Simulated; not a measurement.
**KNbO3: computed property card**

KNbO3:
Space group Pm-3m (No. 221); a = 4.0265 Å, b = 4.0265 Å, c = 4.0265 Å, α = 90.00°, β = 90.00°, γ = 90.00°

```json
[
 {"atom": "K", "site": "1b", "symmetry": "m-3m", "x": "0.5000", "y": "0.5000", "z": "0.5000"},
 {"atom": "Nb", "site": "1a", "symmetry": "m-3m", "x": "0.0000", "y": "0.0000", "z": "0.0000"},
 {"atom": "O", "site": "3d", "symmetry": "4/mm.m", "x": "0.0000", "y": "0.0000", "z": "0.5000"}
]
```

Space group Pm-3m (No. 221), cubic perovskite; conventional cell a = b = c = 4.0265 Å, α = β = γ = 90.00°.

Method: DFT-PBE with PAW potentials. The cell and atoms are relaxed at this level. Other levels are named where they apply.

Cell and energy:

```json
{
  "volume_per_atom": "13.06 Å³",
  "density": "4.58 g/cm³",
  "Formation energy from the elements (no fitted shifts)": "-2.50 eV/atom"
}
```

Electronic structure:

```json
{
  "band_gap": "1.53 eV (indirect)",
  "valence_band_maximum": "at R",
  "conduction_band_minimum": "at Γ",
  "smallest_direct_gap_on_the_standard_path": "2.18 eV",
  "Electron effective mass, band 1 of 3 at the edge": "8.9 along [100], 0.60 along [110], 0.46 along [111] (mₑ)",
  "Electron effective mass, band 2 of 3 at the edge": "0.27 along [100], 0.46 along [110], 0.37 along [111] (mₑ)",
  "Electron effective mass, band 3 of 3 at the edge": "0.27 along [100], 0.27 along [110], 0.37 along [111] (mₑ)",
  "Electron effective mass with spin–orbit coupling, band 1 of 2 at the edge": "0.76 along [100], 0.52 along [110], 0.42 along [111] (mₑ)",
  "Electron effective mass with spin–orbit coupling, band 2 of 2 at the edge": "0.27 along [100], 0.32 along [110], 0.37 along [111] (mₑ)",
  "HSE06 gap on the PBE cell": "2.75 eV",
  "Gap with spin–orbit coupling": "1.49 eV"
}
```

Mechanics:

```json
{
  "Bulk modulus (Birch–Murnaghan fit)": "175 GPa",
  "Pressure derivative B′": "4.5",
  "Elastic constants (relaxed ions, GPa)": "C11 = 380, C12 = 73.6, C44 = 93.0",
  "mechanical_stability": "stable (all eigenvalues of C positive)",
  "hill_bulk_and_shear_moduli": "176 and 114 GPa",
  "Young's modulus": "281 GPa",
  "Poisson's ratio": "0.23",
  "debye_temperature_from_the_elastic_constants": "698 K"
}
```

Dielectric response:

```json
{
  "Electronic dielectric constant ε∞ (DFPT)": "6.46",
  "Born charges (a third of the trace)": "K +1.14, Nb +9.67, O -3.60 e"
}
```

Phonons:

```json
{
  "Highest zone-centre frequency (without LO–TO term)": "465 cm⁻¹",
  "zone_centre_stability": "unstable, softest mode 239i cm⁻¹",
  "dynamical_stability_on_the_path": "unstable, down to 243i cm⁻¹"
}
```

Charges:

```json
{
 "bader_charges": "K +0.82, Nb +2.75, O -1.19 e"
}
```

Measured values beside these (the calculation is for a static lattice, so differences also hold thermal and zero-point effects unless the basis says static lattice):

| quantity | measured | PBE | basis and source |
|---|---|---|---|
| a (Å) | 4.020 | 4.026 | high temperature; as given in Yubo Zhang, Jianwei Sun, John P. Perdew et al., Physical review. B. (2017), arXiv:1702.04817 |

This is a known high-temperature phase of the composition, computed here at zero pressure and temperature. The cell was relaxed with PBE under the symmetry of its start. The run is not spin-polarised. The references are the lowest solids computed at this level, not always the standard phases (solids in place of the gases). Scalar-relativistic: spin–orbit coupling is off unless named, which matters more the heavier the elements.

Potentials: the later of the program's two PAW sets.
